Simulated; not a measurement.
Results of PBE (plane waves, PAW) for spinel ZnGa₂O₄.

Numerical settings: plane-wave cutoff 520 eV, 8×8×8 k mesh, Fermi–Dirac smearing 0.01 eV, scalar-relativistic PAW data made under PBE.

The volume scan:

```csv
V (Å³/atom),E − E_lowest (meV/atom),P (GPa)
10.335,9.79,7.57
10.551,2.36,3.57
10.766,0.00,0.00
10.981,2.19,-3.20
11.197,8.45,-6.06
```

Question: What bulk modulus B0 and pressure derivative B′ does a third-order Birch–Murnaghan fit give?

Answer: V0 = 10.766 Å³/atom, B0 = 169 GPa, B′ = 4.5 (fit to the energies at full precision).

Shape and atoms are relaxed at each volume.

Measured, for comparison: equilibrium volume per atom 10.34 Å³/atom (temperature not stated, no zero-point or thermal correction; as tabulated in Errandonea et al. (2009), arXiv:1005.0264). Computed (rounded) less measured: equilibrium volume per atom +4.2 %.

Note: the bulk modulus comes from volumes at which shape and atoms were relaxed.

The computed numbers hold no vibrational or temperature effects.
